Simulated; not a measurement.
Sn, first-principles data

Sn:
```
Sn
1.0
    0.00000     3.27259     3.27259
    3.27259     0.00000     3.27259
    3.27259     3.27259     0.00000
Sn
2
Direct
  0.50000   0.50000   0.50000
  0.75000   0.75000   0.75000
```

Space group Fd-3m (No. 227), diamond; conventional cell a = b = c = 6.545 Å, α = β = γ = 90.00°.

Method: the unnamed program at the r²SCAN+D4 level (PAW). Structure relaxed to zero pressure with the same functional. Other levels are named where they apply.

Cell and energy:

- Volume per atom: 35.05 Å³
- Density: 5.62 g/cm³

Electronic structure:

- Electronic character: no gap, with almost no states at the Fermi level (zero-gap or semimetallic)
- Density of states at the Fermi level: 0.00 states/eV per atom (mean over ±0.08 eV)

Measured values beside these (the calculation is for a static lattice, so differences also hold thermal and zero-point effects unless the basis says static lattice):

| quantity | measured | r²SCAN+D4 | basis and source |
|---|---|---|---|
| gap (eV) | 0.00 | 0.00 (no spin–orbit coupling) | temperature not stated; as given in arXiv:1807.05623 |
| a (Å) | 6.477 | 6.545 | static lattice; 0 K; static lattice: zero-point anharmonic expansion removed; as given in Daniel Mejia-Rodriguez, S. B. Trickey, Physical review. B. (2018), arXiv:1807.09216 |

This is a known low-temperature phase of the composition, computed here at zero pressure and temperature. Symmetry was held in the r²SCAN+D4 relaxation; its stability against distortions is not shown here. The pairwise dispersion correction was not fitted to metals. Scalar-relativistic: spin–orbit coupling is off unless named, which matters more the heavier the elements.

Potentials: the earlier of the program's two PAW sets. The files were generated under PBE; for other functionals the program regenerates the frozen cores, and for LDA and PBEsol the local potential too.
